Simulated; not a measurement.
La₂O₃ (La2O3 or Ni2Al3 type): measured values beside static-lattice DFT from the program (plane waves, PAW), each functional on its own relaxed cell.

Basis and source of the measured values:
- a, B₀: room temperature; 300 K; as given in Juan A. Santana, Jaron T. Krogel, Paul R. C. Kent et al., The Journal of Chemical Physics (2016), arXiv:1608.06321
- c: temperature not stated; as given in arXiv:1107.4261
- gap: optical gap; temperature not stated; phase assumed; as given in arXiv:1208.0503
- ΔH_f: room temperature; 298 K; as given in Yubo Zhang, Daniil A. Kitchaev, Julia Yang et al., npj Computational Materials (2018), doi:10.1038/s41524-018-0065-z

| quantity | measured | PBEsol |
|---|---|---|
| a (Å) | 3.934 | … |
| c (Å) | 6.130 | … |
| B₀ (GPa) | 113 | … |
| gap (eV) | 5.50 | … |
| ΔH_f (eV/atom) | -3.72 | … |

Problem. Fill in the missing entries.

Solution. 
- a (Å), PBEsol: 3.906
- c (Å), PBEsol: 6.040
- B₀ (GPa), PBEsol: 116
- gap (eV), PBEsol: 3.77
- ΔH_f (eV/atom), PBEsol: -3.43

Where the basis is not the static lattice, differences also hold thermal and zero-point effects, which the calculations leave out.

The cell was relaxed under the symmetry of its start. Scalar-relativistic: spin–orbit coupling is off unless named, which matters more the heavier the elements.

Potentials: the later of the program's two PAW sets.

The program is a plane-wave DFT code.

Formation energies count from the lowest solids of the elements computed at the same level, not from gases.
